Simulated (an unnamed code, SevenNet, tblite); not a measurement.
**How well does each level of theory give the bulk modulus B0 of zinc-blende AlSb?**

Reference value: 58.2 GPa (measured, temperature not stated, not corrected to a static lattice; as tabulated in Toher et al. (2017), arXiv:1611.05714).

```
level (code)            value (GPa)  cell (Å³/atom)
----------------------  -----------  --------------
GFN1-xTB (tblite)              72.6           26.01
SevenNet-0                     49.9           30.23
PBE (unnamed code)                      …           30.15
PBEsol-D3(BJ) (unnamed code)         57.9           28.30
PBE0 (unnamed code)                  57.1           29.29
```

Problem. Some entries are withheld; supply them.

Solution. 
- PBE (unnamed code), value (GPa): 49.3

Differences against the reference: GFN1-xTB +25 %, SevenNet-0 -14.3 %, PBE -15.3 %, PBEsol-D3(BJ) -0.5 %, PBE0 -1.9 %.

The reference's temperature isn't stated, so close values are not ranked against it.

The reference isn't brought to a static lattice, while the calculations are for one, so the differences are not the levels' errors alone. A static lattice is as a rule stiffer than a warm one, by over a tenth in soft solids.  GFN1-xTB: the method was fitted mainly to molecules. GFN1-xTB: the run uses a supercell at the zone centre in place of a k mesh. Each level is taken at its own relaxed cell. Cutoffs and k meshes differ between the levels. The unnamed code's density-functional and Hartree–Fock values are scalar-relativistic unless marked +SOC, with PAW data made under PBE.

Machine-learned potentials (SevenNet-0) are trained on DFT data: a solid inside that data is no test of them.

Differences are worked out from the printed values.
